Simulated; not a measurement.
Values for one crystal, relaxed and computed with PBEsol in a plane-wave PAW code; other levels are named.

* **Volume per atom**: 10.04 Å³
* **Electronic character**: no gap, with almost no states at the Fermi level (zero-gap or semimetallic)
* **Pressure derivative B′**: 3.6
* **Mechanical stability**: stable (all eigenvalues of C positive)
* **Young's modulus**: 213 GPa
* **HSE06 gap on the PBEsol cell**: 0.34 eV (a hybrid on a coarse mesh can open a false gap in a semimetal)
* **Poisson's ratio**: 0.27

Q: Which compound is it?
A) CaB6, Pm-3m (Ca on 1a, B on 6f)
B) LaSb, rock salt
C) YSi2, MoSi2 or CaC2 type
D) Cu3N, Pm-3m (N on 1a, Cu on 3d)

A: A, CaB6, Pm-3m (Ca on 1a, B on 6f)

The PBEsol relaxation kept the symmetry of its start; of distortions, only those at the zone centre were tested. The measured gap is 1.00 eV (temperature not stated; as given in Zhigang Wu, D. J. Singh, R. E. Cohen, Physical Review B (2004), arXiv:cond-mat/0401246), which this level misses.

Potentials: the later of the program's two PAW sets.
